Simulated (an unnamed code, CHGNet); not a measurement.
## Ladder of methods for the c axis length of 2H MoTe2

Reference value: 13.974 Å (measured, 300 K, no zero-point or thermal correction; as tabulated in arXiv:1605.07067).

| level (code) | value (Å) | difference (%) |
|---|---|---|
| CHGNet-r²SCAN | 14.817 | +6.03 |
| LDA (unnamed code) | 13.772 | -1.45 |
| PBE (unnamed code) | 15.342 | +9.79 |
| revPBE (unnamed code) | 20.187 | +44 |
| PBE-D3(BJ) (unnamed code) | 13.695 | -2.00 |
| PBEsol-D3(BJ) (unnamed code) | 13.331 | -4.60 |
| rVV10 (unnamed code) | 14.222 | +1.77 |
| r²SCAN (unnamed code) | 14.731 | +5.42 |
| r²SCAN-D4 (unnamed code) | 14.251 | +1.98 |
| r²SCAN+rVV10 (unnamed code) | 14.179 | +1.47 |
| HSE06 (unnamed code) | 15.146 | +8.39 |
| HSE06-D3(BJ) (unnamed code) | 13.435 | -3.86 |

The reference is not for a static lattice or low temperature, so close values are not ranked against it. Off by more than 1.75 %, or 2.45 % on the side where a correction would as a rule narrow the miss (bounds picked here): revPBE (+44 %), PBE (+9.79 %), HSE06 (+8.39 %), CHGNet-r²SCAN (+6.03 %), r²SCAN (+5.42 %), PBEsol-D3(BJ) (-4.60 %), HSE06-D3(BJ) (-3.86 %), r²SCAN-D4 (+1.98 %), rVV10 (+1.77 %).

The measured value isn't corrected to a static lattice, so vibrations enter the comparison.  LDA: LDA has no dispersion term either, though it tends to give short spacings of layers, chains or molecules. PBE, revPBE, r²SCAN: for a layered or molecular solid the relaxed cell lies over 5 % above the published volume, where the minimum can be shallow. revPBE hardly binds the layers at all, so its length only marks where the forces between them have nearly vanished and is no firm equilibrium value. PBE, revPBE, r²SCAN, HSE06: the cell comes from a level without a dispersion term, which matters for the spacing of layers, chains or molecules. Cutoffs and k meshes differ between the levels. The unnamed code's density-functional and Hartree–Fock values are scalar-relativistic unless marked +SOC, with PAW data made under PBE.

Machine-learned potentials (CHGNet-r²SCAN) are trained on DFT data: a solid inside that data is no test of them.

Differences are worked out from the printed values.

The unnamed code is a quantum-chemistry and plane-wave program.
